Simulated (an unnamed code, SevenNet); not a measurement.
Volume per atom of 1T (CdI2-type) PdTe₂: levels of theory against measurement

Reference value: 24.14 Å³/atom (measured, temperature not stated, no zero-point or thermal correction, from a published cell, pressure not stated; as tabulated in Pelayo et al. (2023), arXiv:2312.15371).

| level (code) | value (Å³/atom) |
|---|---|
| SevenNet-0 | 25.64 |
| LDA (unnamed code) | 23.37 |
| PBE (unnamed code) | 25.31 |
| RPBE (unnamed code) | ___ |
| PBEsol-D3(BJ) (unnamed code) | 22.76 |

Question: Some entries are withheld; supply them.

Answer: 
- RPBE (unnamed code), value (Å³/atom): 26.24

Differences against the reference: SevenNet-0 +6.2 %, LDA -3.2 %, PBE +4.8 %, RPBE +8.7 %, PBEsol-D3(BJ) -5.7 %.

The levels aren't ranked against this reference (sources at odds).

The measured value isn't corrected to a static lattice, so vibrations enter the comparison. A static lattice is as a rule a little smaller than the measured one.  LDA: LDA has no dispersion term either, though it tends to give short spacings of layers, chains or molecules. PBE, RPBE: the cell comes from a level without a dispersion term, which matters for the spacing of layers, chains or molecules. RPBE: for a layered or molecular solid the relaxed cell lies over 5 % above the published volume, where the minimum can be shallow. The unnamed code's density-functional and Hartree–Fock values are scalar-relativistic unless marked +SOC, with PAW data made under PBE.

Machine-learned potentials (SevenNet-0) are trained on DFT data: a solid inside that data is no test of them.

Differences are worked out from the printed values.
